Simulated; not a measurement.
CuCl:
```cif
data_ClCu
_chemical_formula_sum 'Cu1 Cl1'
_space_group_name_H-M_alt 'P 1'
_space_group_IT_number 1
_cell_length_a 3.74053
_cell_length_b 3.74053
_cell_length_c 3.74053
_cell_angle_alpha 60.000
_cell_angle_beta 60.000
_cell_angle_gamma 60.000
loop_
_space_group_symop_operation_xyz
  'x, y, z'
loop_
_atom_site_label
_atom_site_type_symbol
_atom_site_fract_x
_atom_site_fract_y
_atom_site_fract_z
_atom_site_occupancy
Cu1 Cu 0.00000 0.00000 0.00000 1
Cl1 Cl 0.75000 0.75000 0.75000 1
```

A property workflow with PBEsol in a plane-wave PAW code, all on one shared machine, so costs are rough. They are CPU times relative to one bare SCF run on the 9×9×9 mesh, and their spread comes mostly from the kind of calculation, as the meshes listed are much alike.

| step | k-mesh, cutoff | relative cost |
|---|---|---|
| first relaxation (coarse mesh) | 8×8×8, 420 eV | 7 |
| final relaxation | 9×9×9, 420 eV | 2 |
| SCF, bands and DOS | 9×9×9, 420 eV | 5 |
| effective masses | 9×9×9, 420 eV | 0.9 |
| optical spectrum (independent particles) | 8×8×8, 420 eV | 8 |
| HSE06 SCF and levels | 7×7×7, 420 eV | 40 |
| elastic tensor (finite strains) | 9×9×9, 420 eV | 40 |
| ε∞, Born charges and Raman tensors (DFPT) | 9×9×9, 420 eV | 90 |
| six volumes for the equation of state | 9×9×9, 420 eV | 6 |

What the dearer levels buy for the gap (measured 3.39 eV: 0 K or low temperature; 2 K; as given in arXiv:1206.3780):

| level | k-mesh, cutoff | gap (eV) | cost per irreducible k-point (with the extra band points) | miss (eV) |
|---|---|---|---|---|
| PBEsol | 9×9×9, 420 eV | 0.55 | 1 | -2.84 |
| HSE06 | 7×7×7, 420 eV | 2.45 | 70 | -0.94 |

No level comes within 10 % of the measured gap; the closest is HSE06.

Two routes to the bulk modulus. The equation of state gives 62.9 GPa at cost 6; the elastic tensor gives K_Reuss = 62.9 GPa at cost 40, with the shear constants besides. The equation of state is cheaper. The moduli differ by 0.0 %.

Two routes to ε∞ (mean of the diagonal, meshes as listed). Independent particles give 5.93 at cost 8; DFPT with local fields gives 5.59 at cost 90 (that run also computes Born charges and Raman tensors, so ε∞ alone would cost less); measured 3.61. PBEsol's gap is small and direct at Γ, so both computed values depend strongly on the k-mesh. The two meshes differ and no convergence with the mesh is shown, so the difference between the routes can't be put down to local fields alone.

Space group F-43m (zinc blende). Symmetry was held in the PBEsol relaxation. No spin polarisation was allowed.

Potentials: the earlier of the program's two PAW sets. The files were generated under PBE; for other functionals the program regenerates the frozen cores, and for LDA and PBEsol the local potential too.
